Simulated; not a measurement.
In the unnamed program at the r²SCAN level (PAW), CuI in the zinc blende structure (F-43m) relaxes to a = 6.023 Å. I has 4 nearest neighbours from 2.61 Å (tetrahedral); Cu has 4 nearest neighbours from 2.61 Å (tetrahedral). Its formation energy from the elements is -0.19 eV/atom, with no fitted shifts.

The Kohn–Sham gap is 1.67 eV (direct). The valence maximum lies at Γ and the conduction minimum at Γ. HSE06 on the same cell gives 2.67 eV. Gap from r²SCAN with spin–orbit coupling: 1.52 eV. The electron mass is 0.18 mₑ (isotropic).

An equation-of-state fit gives a bulk modulus of 43.8 GPa. Bader charges are I -0.38, Cu +0.38 e.

Measured, for comparison: gap (eV) 3.12 [temperature not stated; as given in arXiv:2211.14644] against 1.67 (1.52 with spin–orbit coupling); HSE06 2.67; a (Å) 6.053 [temperature not stated; as given in arXiv:2305.18931] against 6.023; B₀ (GPa) 36.6 [temperature not stated; as given in Abhijith M. Gopakumar, M. K. Gupta, R. Mittal et al., Physical Chemistry Chemical Physics (2017), arXiv:1612.07068] against 43.8. The calculation is for a static lattice.

Symmetry was held in the r²SCAN relaxation. The run is not spin-polarised. The references are the lowest solids computed at this level, not always the standard phases. Scalar-relativistic: spin–orbit coupling is off unless named, which matters more the heavier the elements.

Potentials: the later of the program's two PAW sets.
